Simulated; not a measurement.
ZrB₂ in space group P6/mmm (No. 191; Zr on 1a, B on 2d), DFT-PBE with PAW potentials, all energies at zero smearing, with the estimated change up to a 700 eV cutoff added, with one set of potentials and settings (totals compare only within such a set). Cell of 3 atoms (1 Zr, 2 B): -4498.725 eV.

| element | reference phase | E (eV/atom) |
|---|---|---|
| Zr | P6_3/mmc, 2 atoms in the cell | -4183.8362 |
| B | R-3m, 12 atoms in the cell | -155.9161 |

Formation energy per atom, worked out: (-4498.725 − 1×(-4183.8362) − 2×(-155.9161))/3 = -1.019 eV/atom (-98 kJ per mol of atoms), at 0 K, without zero-point energy or fitted corrections.

Measured, for comparison: ΔH_f (eV/atom) -1.11 [room temperature; 298 K; as given in Amanda Wang, Ryan Kingsbury, Matthew McDermott et al., Scientific Reports (2021), doi:10.1038/s41598-021-94550-5] against -1.02. The calculation is for a static lattice.

The PBE relaxation kept the symmetry of its start. The run is not spin-polarised. The references are the lowest solids computed at this level, not always the standard phases.

Potentials: the later of the program's two PAW sets.
